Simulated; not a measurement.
With DFT-r²SCAN with PAW potentials, Li in the bcc (W type) structure (Im-3m) relaxes to a = 3.477 Å. Li has 8 nearest neighbours from 3.01 Å (cubic).

Electronic character: metallic (no gap).

Measured, for comparison: a (Å) 3.449 [static lattice; 0 K; as given in Gábor I. Csonka, John P. Perdew, Adrienn Ruzsinszky et al., Physical Review B (2009), arXiv:0903.4037] against 3.477. The calculation is for a static lattice.

The r²SCAN relaxation kept the symmetry of its start.

Potentials: the later of the program's two PAW sets.
